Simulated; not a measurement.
# BH3Cl (doublet): from Hartree-Fock to the top rungs at distance Cl1–H2 along a hydrogen transfer = 1.189 Å, cc-pVDZ, part 2 of 2

Gaussian basis; cc-pVDZ, core rule «outside noble gas», up to 6 orbitals frozen.

## 8. CCSDT(Q) on UHF

Input file in.yaml:

```yaml
crystal:
  periodic: [false, false, false]
  atoms:
    - {symbol: Cl, position_ang: [-0.852415, 0.000000, 0.000000]}
    - {symbol: H, position_ang: [0.336585, 0.000000, 0.000000]}
    - {symbol: B, position_ang: [2.249585, 0.000000, 0.000000]}
    - {symbol: H, position_ang: [2.758659, 0.000000, 1.077008]}
    - {symbol: H, position_ang: [2.758659, 0.000000, -1.077008]}
basis:
  gaussian: {orbitals: cc-pVDZ}
magnetization: {spin_polarized: true, initial_magnetization: 1}
correlation: {method: ccsdt_q, electrons: outside_noble_gas}
```

Launch:

```bash
dft run in.yaml --threads 1 --pin off --events-out ev --progress --plain --max-ram 2393MiB
```

Standard output, shortened:

```text
Functional definition: HF
  name "HF"
  cite "Fock, Z. Phys. 61, 126 (1930) doi:10.1007/BF01340294"
  parent pbe
[...]
864 factors; integrals over basis functions are off by at most 2.4e-7 eV
[...]
mean field -13220.01151640 eV, -485.8264623820 hartree, gradient 2.3e-6 eV, S^2 0.755240; 3 other end points of the search recorded, 0 dependent functions left out
determinant -13220.01151640 eV, -485.8264623820 hartree, with singles and doubles -13226.89294937 eV, -486.0793503791 hartree
determinant -13218.56895728 eV, -485.7734493121 hartree, with singles and doubles -13225.57378984 eV, -486.0308721609 hartree
6 core orbitals not correlated: weight in the atoms' cores, before any rotation towards them, 1.000 or more for the frozen orbitals, at most 0.000 for the correlated occupied ones
reference -13220.01151640 eV, -485.8264623820 hartree; 7, 6 occupied and 34, 35 virtual orbitals, 864 factors
second order -5.92414902 eV of doubles, -0.00000000 eV of singles
cycle   1  -6.64700855 eV  change   -7.2e-1 eV  update   5.9e-2
[...]
cycle  16  -7.00704828 eV  change   -2.6e-7 eV  update   4.9e-7
perturbative correction -0.00793907 eV, -0.0002917553 hartree
Total energy: -13227.02650375 eV, -486.0842584122 hartree
```

Wall time 40 s (1 thread of Intel Xeon Platinum 8375C at 2.90GHz, shared host); peak memory 0.56 GiB.

From the report: ⟨S²⟩ of the determinant 0.755 (pure doublet: 0.75); correlation -7.0150 eV; T1 0.008; largest double amplitude 0.05.

## 9. CASSCF and MRCISD+Q, 3 electrons in 3 orbitals

Changes to in.yaml since step 8:

```diff
@@ -10,3 +10,3 @@
   gaussian: {orbitals: cc-pVDZ}
-magnetization: {spin_polarized: true, initial_magnetization: 1}
-correlation: {method: ccsdt_q, electrons: outside_noble_gas}
+magnetization: {spin_polarized: false, initial_magnetization: 1}
+correlation: {method: fic_mrcisd_q, electrons: outside_noble_gas, active_space: {window: {electrons: 3, orbitals: 3}}}
```

The command is unchanged.

Standard output, shortened:

```text
Functional definition: HF
  name "HF"
  cite "Fock, Z. Phys. 61, 126 (1930) doi:10.1007/BF01340294"
  parent pbe
[...]
457 factors; integrals over basis functions are off by at most 1.5e-3 eV
[...]
mean field -13219.96050886 eV, -485.8245878896 hartree, gradient 1.4e-6 eV, S^2 0.750000; 2 other end points of the search recorded, 0 dependent functions left out
reference -13219.96050886 eV, -485.8245878896 hartree; 13, 12 occupied and 34, 35 virtual orbitals, 457 factors
state -13220.32563593 eV, -485.8380060619 hartree
contracted CI cycle   1: correlation 0.00000000 eV, 0.0000000000 hartree, residual 2.12e1 eV
contracted CI cycle   2: correlation -5.96173903 eV, -0.2190898682 hartree, residual 2.91e0 eV
contracted CI cycle   3: correlation -6.09686272 eV, -0.2240555723 hartree, residual 6.47e-1 eV
contracted CI cycle   4: correlation -6.10357877 eV, -0.2243023825 hartree, residual 1.83e-1 eV
contracted CI cycle   5: correlation -6.10422068 eV, -0.2243259722 hartree, residual 5.90e-2 eV
contracted CI cycle   6: correlation -6.10428698 eV, -0.2243284091 hartree, residual 2.07e-2 eV
contracted CI cycle   7: correlation -6.10429531 eV, -0.2243287150 hartree, residual 7.56e-3 eV
contracted CI cycle   8: correlation -6.10429639 eV, -0.2243287548 hartree, residual 3.05e-3 eV
contracted CI cycle   9: correlation -6.10429657 eV, -0.2243287615 hartree, residual 1.31e-3 eV
state -13220.32563593 eV, -485.8380060619 hartree; corrected -13226.99654971 eV, -486.0831576217 hartree
Total energy: -13226.99654971 eV, -486.0831576217 hartree
```

It took 2.2 s on 1 thread of Intel Xeon Platinum 8375C at 2.90GHz, shared host.

From the report: 9 determinants; active occupations 1.98, 1.00, 0.02.

## 10. CASSCF and NEVPT2, 3 electrons in 3 orbitals

Changes to in.yaml since step 9:

```diff
@@ -11,2 +11,2 @@
 magnetization: {spin_polarized: false, initial_magnetization: 1}
-correlation: {method: fic_mrcisd_q, electrons: outside_noble_gas, active_space: {window: {electrons: 3, orbitals: 3}}}
+correlation: {method: sc_nevpt2, electrons: outside_noble_gas, active_space: {window: {electrons: 3, orbitals: 3}}}
```

Same command.

Standard output:

```text
Functional definition: HF
  name "HF"
  cite "Fock, Z. Phys. 61, 126 (1930) doi:10.1007/BF01340294"
  parent pbe
  exchange = exact_x
  correlation = 0
457 factors; integrals over basis functions are off by at most 1.5e-3 eV
mean field evaluation 1: about -13218.7699 eV, gradient 1.4e1 eV
mean field evaluation 2: about -13218.7945 eV, gradient 1.4e1 eV
mean field evaluation 4: about -13219.9396 eV, gradient 1.4e0 eV
mean field evaluation 8: about -13219.9605 eV, gradient 2.7e-3 eV
mean field evaluation 16: about -13219.1472 eV, gradient 3.8e0 eV
mean field -13219.96050886 eV, -485.8245878896 hartree, gradient 1.4e-6 eV, S^2 0.750000; 2 other end points of the search recorded, 0 dependent functions left out
reference -13219.96050886 eV, -485.8245878896 hartree; 13, 12 occupied and 34, 35 virtual orbitals, 457 factors
state -13220.32563593 eV, -485.8380060619 hartree
state -13220.32563593 eV, -485.8380060619 hartree; corrected -13225.90539178 eV, -486.0430583073 hartree
Total energy: -13225.90539178 eV, -486.0430583073 hartree
```

Wall time 2.3 s (1 thread of Intel Xeon Platinum 8375C at 2.90GHz, shared host).

From the report: 9 determinants; active occupations 1.98, 1.00, 0.02.

## 11. CASSCF and NEVPT2, 13 electrons in 11 orbitals

Changes to in.yaml since step 10:

```diff
@@ -11,2 +11,2 @@
 magnetization: {spin_polarized: false, initial_magnetization: 1}
-correlation: {method: sc_nevpt2, electrons: outside_noble_gas, active_space: {window: {electrons: 3, orbitals: 3}}}
+correlation: {method: sc_nevpt2, electrons: outside_noble_gas, active_space: {window: {electrons: 13, orbitals: 11}, shells: [{species: B, l: s, shell: 2}, {species: B, l: p, shell: 2}, {species: Cl, l: s, shell: 3}, {species: Cl, l: p, shell: 3}, {species: H, l: s, shell: 1}]}}
```

Launched as before.

Standard output:

```text
Functional definition: HF
  name "HF"
  cite "Fock, Z. Phys. 61, 126 (1930) doi:10.1007/BF01340294"
  parent pbe
  exchange = exact_x
  correlation = 0
864 factors; integrals over basis functions are off by at most 2.4e-7 eV
mean field evaluation 1: about -13218.7732 eV, gradient 1.4e1 eV
mean field evaluation 2: about -13218.7930 eV, gradient 1.4e1 eV
mean field evaluation 4: about -13219.9402 eV, gradient 1.4e0 eV
mean field evaluation 8: about -13219.9605 eV, gradient 2.0e-3 eV
mean field evaluation 16: about -13219.1471 eV, gradient 3.8e0 eV
mean field -13219.96052396 eV, -485.8245884446 hartree, gradient 2.1e-6 eV, S^2 0.750000; 2 other end points of the search recorded, 0 dependent functions left out
reference -13219.96052396 eV, -485.8245884446 hartree; 13, 12 occupied and 34, 35 virtual orbitals, 864 factors
state -13221.31544077 eV, -485.8743807187 hartree
state -13221.31544077 eV, -485.8743807187 hartree; corrected -13225.73256211 eV, -486.0367069342 hartree
Total energy: -13225.73256211 eV, -486.0367069342 hartree
Checks for a lower state left out: starts, orbital_swaps
```

It took 16 s on 1 thread of Intel Xeon Platinum 8375C at 2.90GHz, shared host.

From the report: 38,280 determinants; active occupations 2.00, 2.00, 2.00, 1.98, 1.98, 1.98, 1.00, 0.02, 0.02, 0.02, 0.01.

## 12. How many determinants matter

Natural occupations of the CASSCF valence state about the gap (report; correlated orbitals 2 to 11): 1.999, 1.999, 1.984, 1.979, 1.977, 0.999, 0.020, 0.018, 0.016, 0.011. The count of effectively unpaired electrons, Σ n²(2 − n)², is 1.01; a single determinant of this spin has 1.

## 13. The ladder

The yardstick is UCCSDT(Q), where the cluster series has nearly closed. Rows without a time come out of other runs: HF, MP2 and CCSD of CCSD(T), CCSDT of CCSDT(Q), CASSCF and MRCISD of the multireference runs. The times of RCCSD(T), UCCSD(T) include forces.

Differences are taken before rounding.

| method | energy from the lowest RHF (meV) | from UCCSDT(Q) (meV) | time |
| --- | --- | --- | --- |
| RHF | 0.0 | +7066.0 |  |
| UHF | -51.0 | +7015.0 |  |
| RMP2 | -5972.9 | +1093.1 |  |
| UMP2 | -5975.1 | +1090.9 |  |
| CISD | -6413.5 | +652.5 | 3.9 s |
| RCCSD | -6931.6 | +134.4 |  |
| UCCSD | -6932.5 | +133.5 |  |
| RCCSD(T) | -7040.7 | +25.3 | 6.5 s |
| UCCSD(T) | -7040.8 | +25.2 | 6.5 s |
| BCCD(T) | -7040.7 | +25.2 | 2.8 s |
| RCCSDT | -7057.8 | +8.2 |  |
| UCCSDT | -7058.1 | +7.9 |  |
| RCCSDT(Q) | -7065.7 | +0.3 | 48 s |
| UCCSDT(Q) | -7066.0 | 0 | 40 s |
| CASSCF pair | -365.1 | +6700.9 |  |
| NEVPT2 pair | -5944.9 | +1121.1 | 2.3 s |
| MRCISD pair | -6469.4 | +596.6 |  |
| MRCISD+Q pair | -7036.0 | +30.0 | 2.2 s |
| CASSCF valence | -1354.9 | +5711.1 |  |
| NEVPT2 valence | -5772.1 | +1293.9 | 16 s |

Among the levels timed on like hardware and quicker than the yardstick, those that no quicker one beats, quickest first: MRCISD+Q pair (2.2 s, +30.0 meV); BCCD(T) (2.8 s, +25.2 meV); UCCSD(T) (6.5 s, +25.2 meV).

## 14. Results

This closing draws on all 2 parts.

| quantity | value |
| --- | --- |
| UCCSDT(Q) below the RHF energy | -7.0660 eV |
| RMP2 from UCCSDT(Q) | +1093.1 meV |
| UMP2 from UCCSDT(Q) | +1090.9 meV |
| RCCSD from UCCSDT(Q) | +134.4 meV |
| RCCSD(T) from UCCSDT(Q) | +25.3 meV |
| UCCSD(T) from UCCSDT(Q) | +25.2 meV |
| RCCSDT(Q) from UCCSDT(Q) | +0.3 meV |
| NEVPT2 pair from UCCSDT(Q) | +1121.1 meV |
| MRCISD+Q pair from UCCSDT(Q) | +30.0 meV |
| NEVPT2 valence from UCCSDT(Q) | +1293.9 meV |
| levels within 1 kcal/mol (43 meV) | RCCSD(T), UCCSD(T), BCCD(T), RCCSDT, UCCSDT, RCCSDT(Q), MRCISD+Q pair |
| T1 diagnostic | 0.011 |
| effectively unpaired electrons | 1.01 |

In words: RCCSD(T) lands +25.3 meV from the yardstick (0.4 % of the correlation energy). One determinant dominates. Of the multireference levels listed MRCISD+Q pair comes nearest in total energy (+30.0 meV), which doesn't show that its space is the better one. These misses are within one basis, not against nature; the frozen cores of restricted and unrestricted runs differ, which can shift their rows.

For cost: UCCSD(T) gets within 25.2 meV in 6.5 s, where UCCSDT(Q) took 40 s; the quickest level in the cost chart, MRCISD+Q pair, takes 2.2 s and misses by 30.0 meV.
